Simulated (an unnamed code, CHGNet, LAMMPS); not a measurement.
**How well does each level of theory give the surface energy (computed: mean of the (100), (110) and (111) faces) of fcc Rh?**

Reference value: 2.7 J/m² (measured, 0 K, liquid surface tension extrapolated to 0 K by a phenomenological method; average over faces, our sources range from 2.60 to 2.70; as tabulated in Patra et al. (2017), arXiv:1702.08515).

| level (code) | value (J/m²) |
|---|---|
| Morse jacobson2022 (LAMMPS) | 4.97 |
| CHGNet 0.3.0 | 1.74 |
| PBE (unnamed code) | (withheld) |
| r²SCAN (unnamed code) | 2.53 |
| HSE06 (unnamed code) | 2.51 |

Q: Some entries are withheld; supply them.

A: 
- PBE (unnamed code), value (J/m²): 2.29

Differences against the reference: Morse jacobson2022 +84 %, CHGNet 0.3.0 -36 %, PBE -15.2 %, r²SCAN -6.3 %, HSE06 -7.0 %.

Once the reference is moved by up to 6.7 % (a margin picked here for doubts on the reference and the settings, and for temperature and zero-point motion) and values within 1.7 % count as equal, the nearest can be r²SCAN (-6.3 %) or HSE06 (-7.0 %). Among them Morse jacobson2022 (+84 %) misses by most.

Computed faces are unreconstructed. HSE06: exact exchange on metals is sensitive to the k mesh and can open a false gap. Values are at the level's own relaxed cell; HSE06 at the r²SCAN cell. The unnamed code's density-functional and Hartree–Fock values are scalar-relativistic unless marked +SOC, with PAW data made under PBE.

Empirical potentials (Morse jacobson2022) are fitted to chosen data: where that held the value shown, agreement is built in, and what lay outside the fit can be far off. Machine-learned potentials (CHGNet 0.3.0) are trained on DFT data, here on bulk crystals: surfaces lie largely outside that data, so this is a test of how far the potential carries over.

Differences are worked out from the printed values.
